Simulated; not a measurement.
**SiH₄O (singlet): inputs that go wrong at scale of all distances = 0.878**

2 inputs are run for SiH₄O (singlet) as typed; the log has to tell whether the result can be used and what must change.

Method: the settings change from run to run; program: unnamed code, Gaussian basis.

25 further runs of the same task are left out: 24 that didn't finish, 1 set aside as unsound or not needed.

## Step 1: The geometry

The geometry derives from a PBE0/def2-TZVP stationary point (not a proven minimum). All distances are scaled together.

6 atoms, charge 0, spin multiplicity 1.

Atoms are counted from 1 here; the program's logs count them from 0.

Bond lengths: Si1–O2 1.447 Å, Si1–H3 1.307 Å, Si1–H4 1.300 Å, Si1–H5 1.307 Å, O2–H6 0.841 Å. Angles: O2–Si1–H3 111.7°, O2–Si1–H4 105.9°, O2–Si1–H5 111.7°, H3–Si1–H4 109.9°, H3–Si1–H5 107.9°, H4–Si1–H5 109.9°, Si1–O2–H6 117.8°.

Coordinates:

```
Si    0.0000   -0.0218    0.4917
O     0.0000    0.0848   -0.9513
H     1.0567   -0.6552    0.9287
H     0.0000    1.1986    0.9394
H    -1.0567   -0.6552    0.9287
H     0.0000   -0.6276   -1.3977
```

## Step 2: Attempt 1

in.yaml

```yaml
crystal:
  periodic: [false, false, false]
  atoms:
    - {symbol: Si, position_ang: [0.000000, -0.021789, 0.491686]}
    - {symbol: O, position_ang: [0.000000, 0.084830, -0.951257]}
    - {symbol: H, position_ang: [1.056729, -0.655211, 0.928716]}
    - {symbol: H, position_ang: [0.000000, 1.198571, 0.939423]}
    - {symbol: H, position_ang: [-1.056729, -0.655211, 0.928716]}
    - {symbol: H, position_ang: [0.000000, -0.627556, -1.397677]}
basis:
  gaussian: {orbitals: cc-pVDZ}
magnetization: {spin_polarized: true, initial_magnetization: 8}
correlation: {method: mp2, electrons: outside_noble_gas}
scf: {lower_state_search: off}
output: {forces: true}
```

Launch:

```sh
$ dft run in.yaml --threads 1 --pin off --events-out ev --progress --plain --max-ram 2393MiB
```

The log of the run, cut to the lines that bear on the results:

```text
Functional definition: HF
  name "HF"
  cite "Fock, Z. Phys. 61, 126 (1930) doi:10.1007/BF01340294"
  parent pbe
[...]
480 factors; integrals over basis functions are off by at most 1.2e-3 eV
[...]
a density is far from that of the atoms, so the factors are made again for it
536 factors; integrals over basis functions are off by at most 1.0e-3 eV
[...]
mean field -9921.40847682 eV, -364.6050365510 hartree, gradient 6.7e-6 eV, S^2 20.006460; 1 other end points of the search recorded, 0 dependent functions left out
6 core orbitals not correlated: weight in the atoms' cores, before any rotation towards them, 1.000 or more for the frozen orbitals, at most 0.000 for the correlated occupied ones
reference -9921.40847682 eV, -364.6050365510 hartree; 11, 3 occupied and 35, 43 virtual orbitals, 536 factors
second order -5.16550202 eV of doubles, -0.00000000 eV of singles
[...]
Total energy: -9926.57397884 eV, -364.7948652489 hartree
Atom 0 at     0.000000    -0.021789     0.491686 Å, force    -0.000000    -1.118525    14.439980 eV/Å
Atom 1 at     0.000000     0.084830    -0.951257 Å, force     0.000000    16.169708   -10.321562 eV/Å
Atom 2 at     1.056729    -0.655211     0.928716 Å, force     8.897201    -5.843877     1.971791 eV/Å
Atom 3 at     0.000000     1.198571     0.939423 Å, force     0.000000    11.965504     2.515807 eV/Å
Atom 4 at    -1.056729    -0.655211     0.928716 Å, force    -8.897201    -5.843877     1.971791 eV/Å
Atom 5 at     0.000000    -0.627556    -1.397677 Å, force     0.000000   -15.328934   -10.577807 eV/Å
Dipole moment:    -0.000000     0.280695     0.696510 e Å
Checks for a lower state left out: starts, cluster_reference, orbital_swaps, neighbouring_geometries, increment
```

Wall time 1.3 s (1 thread of Arm Neoverse V1, shared host).

What is wrong: The run converged, which proves nothing about the input. Far too many unpaired electrons are asked for. Its energy belongs to the state of multiplicity 9, not to the singlet that was meant. Fix: set initial_magnetization to that of the wanted state.

## Step 3: Attempt 2

in.yaml

```yaml
crystal:
  periodic: [false, false, false]
  atoms:
    - {symbol: Si, position_ang: [0.000000, -0.021789, 0.491686]}
    - {symbol: O, position_ang: [0.000000, 0.084830, -0.951257]}
    - {symbol: H, position_ang: [1.056729, -0.655211, 0.928716]}
    - {symbol: H, position_ang: [0.000000, 1.198571, 0.939423]}
    - {symbol: H, position_ang: [-1.056729, -0.655211, 0.928716]}
    - {symbol: H, position_ang: [0.000000, -0.627556, -1.397677]}
basis:
  gaussian: {orbitals: cc-pVDZ}
correlation: {active_space: {window: {electrons: 3, orbitals: 2}}}
```

Same command.

The log of the run:

```text
Functional definition: HF
  name "HF"
  cite "Fock, Z. Phys. 61, 126 (1930) doi:10.1007/BF01340294"
  parent pbe
  exchange = exact_x
  correlation = 0
480 factors; integrals over basis functions are off by at most 1.2e-3 eV
mean field evaluation 1: about -9958.5618 eV, gradient 3.2e1 eV
mean field evaluation 2: about -9958.5662 eV, gradient 3.2e1 eV
mean field evaluation 4: about -9960.5383 eV, gradient 2.0e0 eV
mean field evaluation 8: about -9960.5536 eV, gradient 2.8e-4 eV
mean field -9960.55357445 eV, -366.0435923554 hartree, gradient 1.6e-6 eV, S^2 0.000000; 0 other end points of the search recorded, 0 dependent functions left out
reference -9960.55357445 eV, -366.0435923554 hartree; 13, 13 occupied and 39, 39 virtual orbitals, 480 factors
Error: 3 electrons in 2 orbitals form no window around the highest filled level of the reference
```

Run time: 0.27 s. Hardware: 1 thread of Arm Neoverse V1, shared host.

What is wrong: The run stopped with an error. The active window can't be built from these electrons and orbitals. Fix: choose counts that fit the spin, the electrons and the basis.

## Step 4: Summary

```
attempt                level                ended                                                               cause    time
      1   MP2 on UHF/cc-pVDZ            converged                       far too many unpaired electrons are asked for   1.3 s
      2  CASSCF(3,2)/cc-pVDZ  stopped by an error  the active window can't be built from these electrons and orbitals  0.27 s
```

1 converged, 1 stopped by an error. The input that converges on a wrong geometry or spin is the dangerous one: no error points at it, so geometry and ⟨S²⟩ have to be checked.
